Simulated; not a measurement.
With PBE+D3(BJ) (plane waves, PAW), Cr in the bcc (W type) structure (Im-3m) relaxes to a = 2.832 Å.

Electronic character: metallic (no gap). The magnetic state found is antiferromagnetic.

An equation-of-state fit gives a bulk modulus of 216 GPa.

Measured, for comparison: a (Å) 2.877 [static lattice; 0 K; as given in H. Levämäki, M. P. J. Punkkinen, K. Kokko et al., Physical Review B (2014), arXiv:1402.3671] against 2.832; B₀ (GPa) 194 [static lattice; 0 K; sources disagree; as given in H. Levämäki, M. P. J. Punkkinen, K. Kokko et al., Physical Review B (2014), arXiv:1402.3671] against 216. The calculation is for a static lattice.

The cell was relaxed with PBE+D3(BJ) under the symmetry of its start, as lowered by the spin order. Spin order of the final state: antiferromagnetic, chosen from 3 collinear starts compared on coarse meshes (ties went to the first, and starts can fall back to one state), not a proven ground state. Textbook magnetic order: a spin-density-wave antiferromagnet. The pairwise dispersion correction was not fitted to metals.

Potentials: the later of the program's two PAW sets.
